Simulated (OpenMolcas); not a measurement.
# SO2 (sulfur dioxide): a chain of runs

We compute a series of 8 runs (HF/def2-SVP, CASSCF(18,12)/def2-SVP, CASPT2(18,12)/def2-SVP) of SO2 (sulfur dioxide). 

The results are computed with OpenMolcas 26.06.

**Experimental background.**

In its ground state SO$_2$ is a bent molecule with two equivalent, short S–O bonds of multiple-bond character, whose motions are a symmetric stretch $\nu_1$, a bend $\nu_2$ and an antisymmetric stretch $\nu_3$.

For the ground state, FTIR absorption of 1000 µL/L SO$_2$ in SF$_6$ at about atmospheric pressure has its characteristic peak at $1360$ cm$^{-1}$ [2]. The source calls this the symmetrical stretch [2], but the position is that of $\nu_3$; $\nu_1$ lies well below it. The monomer in its stable site in solid argon at 10 K has $\nu_3$ at $1355.0$ cm$^{-1}$ [3], and the small difference may come from the matrix.

Most of the values here are for the excited $\tilde{C}\,^1B_2$ state. Its 0–0 origin, from rotationally resolved UV spectra of earlier work, is $42573.450 \pm 0.004$ cm$^{-1}$ (uncertainties for this state are $2\sigma$) [1]. This origin includes the change in zero-point energy, which puts it roughly 700 cm$^{-1}$ below the difference between the potential minima. The same earlier work gives $\nu_2 = 377.483 \pm 0.004$ cm$^{-1}$, and a Coriolis-deperturbed fit based on earlier data gives $\nu_1 = 960.047 \pm 0.019$ cm$^{-1}$ [1].

IR-UV double resonance fluorescence in a supersonic jet places the $\nu_3$ fundamental at $212.576 \pm 0.006$ cm$^{-1}$ and the deperturbed levels $(0,0,3)$ and $(0,0,5)$ at $890.943 \pm 0.011$ and $1595.795 \pm 0.013$ cm$^{-1}$ [1]. The step from one to three quanta is thus 678 cm$^{-1}$, more than three times the fundamental, so no harmonic ladder describes this mode. Combination levels include $(0,1,1)$ at $582.196 \pm 0.010$ cm$^{-1}$, also deperturbed, and $(1,0,1)$ at $1261.311 \pm 0.007$ cm$^{-1}$ [1].

The effective rotational constants of the $\tilde{C}$ zero-point level, again from earlier work, are $A = 1.15050 \pm 0.00009$, $B = 0.34751 \pm 0.00005$ and $C = 0.26537 \pm 0.00004$ cm$^{-1}$ [1]. With one quantum of $\nu_3$ they become $1.1474 \pm 0.0016$, $0.3444 \pm 0.0005$ and $0.2614 \pm 0.0004$ cm$^{-1}$ [1].

In the absorption band between 190 and 220 nm, trace SO$_2$ in SF$_6$ has a peak at $205.79$ nm, located from the common zero of first-derivative spectra taken with an excimer lamp [4]. It is a single vibronic feature and not a vertical excitation energy.

Double ionisation of an effusive jet by $40.81$ eV photons, followed by electron and ion coincidences, yields O$_2^+$ + S$^+$ with an onset at about $35.3$ eV and peak intensity at about $36.2$ eV [5]. The channel arises from dication states in the region of $^3B_1$, $^1B_1$ and $^1B_2$, and its onset is well above the thermodynamic threshold for ground-state products [5].

Sources

[1] "Observation of b$_2$ symmetry vibrational levels of the SO$_2$ $\tilde{\mbox{C}}$ $^1$B$_2$ state: Vibrational level staggering, Coriolis interactions, and rotation-vibration constants" (2016, arXiv:1604.06817)
[2] "Electrochemical and Infrared Absorption Spectroscopy Detection of SF6 Decomposition Products" (2017, doi:10.3390/s17112627)
[3] "Structure and IR Spectroscopic Properties of HNCO Complexes with SO2 Isolated in Solid Argon" (2021, doi:10.3390/molecules26216441)
[4] "Application of Excimer Lamp in Quantitative Detection of SF6 Decomposition Component SO2" (2021, doi:10.3390/s21248165)
[5] "Abiotic molecular oxygen production -- ionic pathway from sulphur dioxide" (2021, arXiv:2108.12672)

This is context; the session makes no direct comparison.

## 1. The molecule

SO2 has 3 atoms, charge 0, and is taken as a singlet. As SMILES, `O=S=O`. The shape is that of a GFN2-xTB optimisation.

Bond lengths: O1–S2 1.434 Å, S2–O3 1.434 Å. Angles: O1–S2–O3 116.4°.

## 2. The energy at HF/def2-SVP (RICD fitting) (run 1)

step1.inp

```
&GATEWAY
COORD
3
bohr
O     -1.83350677     1.18986605    -0.86747878
S      0.52918001     0.70186318     0.36677694
O      1.30432677    -1.89172923     0.50070183
BASIS=def2-SVP
GROUP=NoSym
RICD
&SEWARD
&SCF
PRORBITALS=0
```

Command:

```bash
$ export MOLCAS_MEM=1860
$ pymolcas step1.inp > step1.log
```

What it wrote:

```text
--- Start Module: gateway ---
[...]
--- Stop Module: gateway /rc=_RC_ALL_IS_WELL_ ---
--- Start Module: seward ---
[...]
      Basis functions           46
--- Stop Module: seward /rc=_RC_ALL_IS_WELL_ ---
--- Start Module: scf ---
[...]
       Convergence after  11 Iterations
[...]
::    Total SCF energy                               -546.9255713913
[...]
      Total spin, S                                     0.0000000000
[...]
      Total electronic charge=   32.000000
      Total            charge=   -0.000000
[...]
      Dipole Moment (debye):
      Origin of the operator (angstrom)=    0.0699    0.0928    0.0485
                   X=  1.3781E+00               Y=  1.8288E+00               Z=  9.5526E-01           Total=  2.4812E+00
      Quadrupole Moment (debye*angstrom):
[...]
--- Stop Module: scf /rc=_RC_ALL_IS_WELL_ ---
[...]
```

Run time: 1.6 s. Hardware: 1 thread of Arm Neoverse V2, shared host; peak memory 0.081 GiB.

## 3. The energy at CASSCF(18,12)/def2-SVP (RICD fitting) (run 2)

step2.inp

```
&GATEWAY
  Coord
  3
  bohr
  O     -1.83350677     1.18986605    -0.86747878
  S      0.52918001     0.70186318     0.36677694
  O      1.30432677    -1.89172923     0.50070183
  Basis=def2-SVP
  Group=NoSym
  RICD

&SEWARD

&RASSCF
  FileOrb=$CurrDir/step1.ScfOrb
  Spin=1
  Nactel=18 0 0
  Inactive=7
  Ras2=12
  OrbListing=Nothing
  OrbAppear=Compact
```

Command:

```bash
$ export MOLCAS_MEM=1860
$ pymolcas step2.inp > step2.log
```

What it wrote:

```text
--- Start Module: gateway ---
[...]
--- Stop Module: gateway /rc=_RC_ALL_IS_WELL_ ---
--- Start Module: seward ---
[...]
      Basis functions           46
--- Stop Module: seward /rc=_RC_ALL_IS_WELL_ ---
--- Start Module: rasscf ---
[...]
      Number of active orbitals                 12
[...]
      Spin quantum number                      0.0
[...]
      Active orbitals                           12
[...]
      Number of CSFs                         15730
[...]
      Number of root(s) required                 1
[...]
      Convergence after 13 iterations
[...]
      printout of CI-coefficients larger than  0.05 for root  1
      energy=    -547.064527
      conf/sym  111111111111     Coeff  Weight
             1  222222222000   0.95579 0.91353
             8  222222202200  -0.14307 0.02047
            15  2222222udud0  -0.05911 0.00349
            20  2222222uudd0   0.08061 0.00650
            58  222222ud2u0d   0.07497 0.00562
            62  222222uu2d0d   0.09293 0.00864
[...]
      Natural orbitals and occupation numbers for root  1
      sym 1:   1.999097   1.999031   1.995819   1.988105   1.988298   1.976940   1.969243   1.927064   1.974881   0.099813
               0.037279   0.044429
[...]
::    RASSCF root number  1 Total energy:   -547.06452678
[...]
      Total electronic charge=   32.000000
      Total            charge=   -0.000000
[...]
      Dipole Moment (debye):
      Origin of the operator (angstrom)=    0.0699    0.0928    0.0485
                   X=  1.0358E+00               Y=  1.3742E+00               Z=  7.1796E-01           Total=  1.8646E+00
      Quadrupole Moment (debye*angstrom):
[...]
--- Stop Module: rasscf /rc=_RC_ALL_IS_WELL_ ---
[...]
```

It took 18 s on 1 thread of Arm Neoverse V2, shared host; peak memory 0.083 GiB.

## 4. The energy at CASPT2(18,12)/def2-SVP (RICD fitting, ipea shift 0.25 Eh, pt2 variant SS) (run 3)

step3.input

```
&GATEWAY
  COORD
  3
  bohr
  O     -1.83350677     1.18986605    -0.86747878
  S      0.52918001     0.70186318     0.36677694
  O      1.30432677    -1.89172923     0.50070183
  BASIS
  def2-SVP
  GROUP
  NoSym
  RICD

&SEWARD

&RASSCF
  FILEORB
  $CurrDir/step2.RasOrb
  SPIN
  1
  NACTEL
  18 0 0
  INACTIVE
  7
  RAS2
  12
  ORBLISTING
  Nothing
  ORBAPPEAR
  Compact

&CASPT2
  IMAGINARY
  0
```

Command:

```bash
$ export MOLCAS_MEM=1860
$ pymolcas step3.input > step3.log
```

What it wrote:

```text
--- Start Module: gateway ---
[...]
--- Stop Module: gateway /rc=_RC_ALL_IS_WELL_ ---
[...]
      Basis functions           46
[...]
--- Start Module: rasscf ---
[...]
      Number of active orbitals                 12
[...]
      Spin quantum number                      0.0
[...]
      Active orbitals                           12
[...]
      Number of CSFs                         15730
[...]
      Number of root(s) required                 1
[...]
      Convergence after  7 iterations
[...]
      printout of CI-coefficients larger than  0.05 for root  1
      energy=    -547.064527
      conf/sym  111111111111     Coeff  Weight
             1  222222222000   0.95579 0.91353
             8  222222202200  -0.14307 0.02047
            15  2222222udud0  -0.05911 0.00349
            20  2222222uudd0   0.08061 0.00650
            58  222222ud2u0d   0.07497 0.00562
            62  222222uu2d0d   0.09292 0.00863
[...]
      Natural orbitals and occupation numbers for root  1
      sym 1:   1.999097   1.999031   1.995819   1.988105   1.988299   1.976941   1.969246   1.927066   1.974881   0.099811
               0.037278   0.044426
[...]
::    RASSCF root number  1 Total energy:   -547.06452678
[...]
      Total electronic charge=   32.000000
      Total            charge=   -0.000000
[...]
      Dipole Moment (debye):
      Origin of the operator (angstrom)=    0.0699    0.0928    0.0485
                   X=  1.0358E+00               Y=  1.3742E+00               Z=  7.1797E-01           Total=  1.8646E+00
      Quadrupole Moment (debye*angstrom):
[...]
--- Stop Module: rasscf /rc=_RC_ALL_IS_WELL_ ---
[...]
--- Start Module: caspt2 ---
[...]
      E2 (Variational):          -0.3715470298
      Total energy:            -547.4360738117
[...]
      Reference weight:           0.90968
[...]
::    CASPT2 Root  1     Total energy:   -547.43607381
[...]
--- Stop Module: caspt2 /rc=_RC_ALL_IS_WELL_ ---
[...]
```

Run time: 32 s. Hardware: 1 thread of Arm Neoverse V2, shared host; peak memory 0.1 GiB.

Runs 4 to 7 aren't shown in full; the table further down has their settings and results.

## 5. The energy at CASPT2(18,12)/def2-SVP (RICD fitting, ipea shift 0.25 Eh, pt2 variant SS) (run 8)

step8.inp

```
&GATEWAY
 COORD
 3
 bohr
 O     -1.83350677     1.18986605    -0.86747878
 S      0.52918001     0.70186318     0.36677694
 O      1.30432677    -1.89172923     0.50070183
 BASIS
 def2-SVP
 GROUP
 NoSym
 RICD

&SEWARD

&RASSCF
 FILEORB
 $CurrDir/step2.RasOrb
 SPIN
 1
 NACTEL
 18 0 0
 INACTIVE
 7
 RAS2
 12
 ORBLISTING
 Nothing
 ORBAPPEAR
 Compact

&CASPT2
 IMAGINARY
 0.5
```

Command:

```bash
$ export MOLCAS_MEM=1860
$ pymolcas step8.inp > step8.log
```

What it wrote:

```text
--- Start Module: gateway ---
[...]
--- Stop Module: gateway /rc=_RC_ALL_IS_WELL_ ---
[...]
      Basis functions           46
[...]
--- Start Module: rasscf ---
[...]
      Number of active orbitals                 12
[...]
      Spin quantum number                      0.0
[...]
      Active orbitals                           12
[...]
      Number of CSFs                         15730
[...]
      Number of root(s) required                 1
[...]
      Convergence after  7 iterations
[...]
      printout of CI-coefficients larger than  0.05 for root  1
      energy=    -547.064527
      conf/sym  111111111111     Coeff  Weight
             1  222222222000   0.95579 0.91353
             8  222222202200  -0.14307 0.02047
            15  2222222udud0  -0.05911 0.00349
            20  2222222uudd0   0.08061 0.00650
            58  222222ud2u0d   0.07497 0.00562
            62  222222uu2d0d   0.09292 0.00863
[...]
      Natural orbitals and occupation numbers for root  1
      sym 1:   1.999097   1.999031   1.995819   1.988105   1.988299   1.976941   1.969246   1.927066   1.974881   0.099811
               0.037278   0.044426
[...]
::    RASSCF root number  1 Total energy:   -547.06452678
[...]
      Total electronic charge=   32.000000
      Total            charge=   -0.000000
[...]
      Dipole Moment (debye):
      Origin of the operator (angstrom)=    0.0699    0.0928    0.0485
                   X=  1.0358E+00               Y=  1.3742E+00               Z=  7.1797E-01           Total=  1.8646E+00
      Quadrupole Moment (debye*angstrom):
[...]
--- Stop Module: rasscf /rc=_RC_ALL_IS_WELL_ ---
[...]
--- Start Module: caspt2 ---
[...]
      E2 (Variational):          -0.3713188681
      Total energy:            -547.4358456499
[...]
      Reference weight:           0.91383
[...]
::    CASPT2 Root  1     Total energy:   -547.43584565
[...]
--- Stop Module: caspt2 /rc=_RC_ALL_IS_WELL_ ---
[...]
```

It took 32 s on 1 thread of Arm Neoverse V2, shared host; peak memory 0.1 GiB.

## 6. The series

```
run                                                                      level  imaginary shift   active rule  energy (Eh)  dipole moment (D) of the reference  wall time
  1                                                 HF/def2-SVP (RICD fitting)                –             –  -546.925571                                2.48      1.6 s
  2                                      CASSCF(18,12)/def2-SVP (RICD fitting)                –  full valence  -547.064527                                1.86       18 s
  3  CASPT2(18,12)/def2-SVP (RICD fitting, ipea shift 0.25 Eh, pt2 variant SS)                0  full valence  -547.436074                                1.86       32 s
  4  CASPT2(18,12)/def2-SVP (RICD fitting, ipea shift 0.25 Eh, pt2 variant SS)             0.05  full valence  -547.436074                                1.86       32 s
  5  CASPT2(18,12)/def2-SVP (RICD fitting, ipea shift 0.25 Eh, pt2 variant SS)              0.1  full valence  -547.436073                                1.86       32 s
  6  CASPT2(18,12)/def2-SVP (RICD fitting, ipea shift 0.25 Eh, pt2 variant SS)              0.2  full valence  -547.436068                                1.86       32 s
  7  CASPT2(18,12)/def2-SVP (RICD fitting, ipea shift 0.25 Eh, pt2 variant SS)              0.3  full valence  -547.436043                                1.86       32 s
  8  CASPT2(18,12)/def2-SVP (RICD fitting, ipea shift 0.25 Eh, pt2 variant SS)              0.5  full valence  -547.435846                                1.86       32 s
```

## 7. Outcome

| quantity | value |
| --- | --- |
| run 8, CASPT2(18,12)/def2-SVP: total energy | -547.43585 Eh |
| run 8, CASPT2(18,12)/def2-SVP: dipole moment (CASSCF density) | 1.86 D |

**Reading.** Below the HF energy at the same shape and in the same basis (def2-SVP): CASSCF(18,12) -139.0 mEh; CASPT2(18,12) -510.3 mEh. Active-space methods hold only the correlation inside their space unless a perturbation or CI step follows. All runs together took 3.5 min, the longest 32 s.
